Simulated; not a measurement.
**Computed properties of ZrS2**

ZrS2:
Space group P-3m1 (No. 164); a = b = 3.686 Å, c = 6.766 Å, α = β = 90.00°, γ = 120.00°

| atom | site | symmetry | x | y | z |
|---|---|---|---|---|---|
| Zr | 1a | -3m. | 0.0000 | 0.0000 | 0.0000 |
| S | 2d | 3m. | 0.3333 | 0.6667 | 0.2140 |

Space group P-3m1 (No. 164), CdI2 type; conventional cell a = b = 3.686 Å, c = 6.766 Å, α = β = 90.00°, γ = 120.00°.

Method: PBE in a plane-wave PAW code. Geometry: relaxed at this level of theory. Other levels are named where they apply.

### Cell and energy

```
Quantity                                                       Value
-----------------------------------------------------  -------------
Volume per atom                                             26.53 Å³
Density                                                   3.24 g/cm³
Formation energy from the elements (no fitted shifts)  -1.57 eV/atom
```

### Electronic structure

```
Property                                                        Value
----------------------------------------  ---------------------------
Band gap                                           1.14 eV (indirect)
Valence-band maximum                                             at Γ
Conduction-band minimum                   at L (3 equivalent valleys)
Smallest direct gap on the standard path                      1.69 eV
```

Measured values beside these (the calculation is for a static lattice, so differences also hold thermal and zero-point effects unless the basis says static lattice):

```tsv
quantity	measured	PBE	basis and source
gap (eV)	1.70	1.14 (no spin–orbit coupling)	fundamental, indirect; temperature not stated; as given in Miłosz Rybak, Tomasz Woźniak, Magdalena Birowska et al., Nanomaterials (2022), arXiv:2210.12074
a (Å)	3.662	3.686	temperature not stated; as given in Torbjörn Björkman, The Journal of Chemical Physics (2014), arXiv:1406.2436
c (Å)	5.805	6.766 (so far off that another phase or state, or a fault of the measured value, is possible)	temperature not stated; as given in Torbjörn Björkman, The Journal of Chemical Physics (2014), arXiv:1406.2436
ΔH_f (eV/atom)	-1.96	-1.57	room temperature; 298 K; as given in Yubo Zhang, Daniil A. Kitchaev, Julia Yang et al., npj Computational Materials (2018), doi:10.1038/s41524-018-0065-z
```

Symmetry was held in the PBE relaxation. No spin polarisation was allowed. The volume lies over 15 % above that of the usual cell of this phase: another minimum, or an error of the functional. A crystal of weakly bound layers computed without a dispersion correction: the cell and the soft elastic constants depend strongly on that. The references are the lowest solids computed at this level, not always the standard phases. Spin–orbit coupling is left out wherever it is not named.

Potentials: the earlier of the program's two PAW sets.
